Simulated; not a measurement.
With the unnamed program at the HSE06 level (PAW), BAs in the zinc blende structure (F-43m) relaxes to a = 4.771 Å. B has 4 nearest neighbours from 2.07 Å (tetrahedral); As has 4 nearest neighbours from 2.07 Å (tetrahedral).

The Kohn–Sham gap is 1.82 eV (indirect). The valence maximum lies at Γ and the conduction minimum on the Γ–X line, 80 % of the way from Γ (6 equivalent valleys). Gap from HSE06 with spin–orbit coupling: 1.75 eV (at the special points and the edges found without it).

The bulk modulus is 146 GPa. Bader charges are B +0.20, As -0.20 e.

Measured, for comparison: gap (eV) 1.82 [indirect, absorption edge; room temperature; sources disagree; as given in Joon Sang Kang, Man Li, Huan Wu et al., Applied Physics Letters (2019), arXiv:1911.11281] against 1.82 (1.75 with spin–orbit coupling); a (Å) 4.777 [room temperature; as given in M J Lucero, T M Henderson, G E Scuseria, Journal of Physics Condensed Matter (2012), arXiv:1111.4515] against 4.771; B₀ (GPa) 142 [temperature not stated; as given in PMC11618452 (zinc blende boron arsenide), quoting Tian et al.] against 146. The calculation is for a static lattice.

The HSE06 relaxation kept the symmetry of its start. The hybrid was solved on a coarse mesh, the path and, where they were found, the r²SCAN edge points; its band edges are the extreme levels among these. Spin–orbit coupling is left out wherever it is not named.

Potentials: the earlier of the program's two PAW sets. The files were generated under PBE; for other functionals the program regenerates the frozen cores, and for LDA and PBEsol the local potential too.
